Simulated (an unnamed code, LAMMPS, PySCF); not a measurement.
## Ladder of methods for the lattice constant a of rock-salt LiF

Reference value: 3.972 Å (measured, static lattice: zero-point anharmonic expansion removed, our sources range from 3.964 to 3.974; as tabulated in Mejia-Rodriguez and Trickey (2018), arXiv:1807.09216).

```csv
level (code),value (Å),error (%)
"ionic model joung2008 (rigid ions, set for SPC/E water, LAMMPS)",4.286,+7.91
LDA (unnamed code),3.909,-1.59
PBE (unnamed code),4.068,+2.42
r²SCAN+rVV10 (unnamed code),3.974,+0.05
B3LYP (VWN-RPA form) (unnamed code),4.024,+1.31
MP2 (PySCF),4.033 ± 0.02,+1.54
CCSD (PySCF),4.007 ± 0.02,+0.88
```

Of the ranked levels r²SCAN+rVV10 (+0.05 %) comes nearest. Among them ionic model joung2008 (+7.91 %) misses by most. Within 2 %: LDA, r²SCAN+rVV10, B3LYP (VWN-RPA form), MP2, CCSD.

A ± on a computed value is a rough bar: the spread of its extrapolation, a floor set from checks against published values, or a statistical error. The MP2 and CCSD values leave the Li 1s shell out of the correlation; the bars don't cover this, so their misses aren't those of the methods alone. Cutoffs and k meshes differ between the levels. The unnamed code's density-functional and Hartree–Fock values are scalar-relativistic unless marked +SOC, with PAW data made under PBE.

Empirical potentials (ionic model joung2008) are fitted to chosen data: where that held the value shown, agreement is built in, and what lay outside the fit can be far off.

Differences are worked out from the printed values.

The unnamed code is a first-principles code.
